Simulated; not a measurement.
GaSb:
```xyz
2
Lattice="0.0000 3.0560 3.0560 3.0560 0.0000 3.0560 3.0560 3.0560 0.0000" Properties=species:S:1:pos:R:3 pbc="T T T"
Ga     0.0000     0.0000     0.0000
Sb     1.5280     1.5280     1.5280
```

Relaxed with PBEsol. Special points in fractions of this cell's reciprocal vectors: Γ (0.000, 0.000, 0.000); X (0.500, 0.000, 0.500); U (0.625, 0.250, 0.625); K (0.375, 0.375, 0.750); L (0.500, 0.500, 0.500); W (0.500, 0.250, 0.750).

**Question.** List the band energies nearest the Fermi level at these points for PBEsol with spin–orbit coupling in a plane-wave PAW code.

**Answer.** In eV from the Fermi level; about four levels below and three above (degenerate sets whole), none deeper than 8.9 eV; points with the same levels are listed once.

```tsv
k	below	above
Γ	-0.72 -0.72 -0.22 -0.22	0.00 0.00 0.00 0.00
X	-2.96 -2.96 -2.70 -2.70	0.62 0.62 0.94 0.94
U	-4.00 -3.79 -2.45 -2.42	1.10 1.12 3.53
L	-1.61 -1.61 -1.19 -1.19	0.13 0.13 3.44 3.44
W	-3.81 -3.49 -3.38 -3.36	3.22 3.61 4.02
```

Space group F-43m (zinc blende). The cell was relaxed with PBEsol under the symmetry of its start; phonons on a q-mesh show no instability. The measured gap is 0.84 eV (E0, Γ; static lattice; as given in arXiv:2302.06325), which this level misses. The Fermi level of a semimetal is unsure by some 0.05 eV on such meshes.

Potentials: the earlier of the program's two PAW sets. The files were generated under PBE; for other functionals the program regenerates the frozen cores, and for LDA and PBEsol the local potential too.
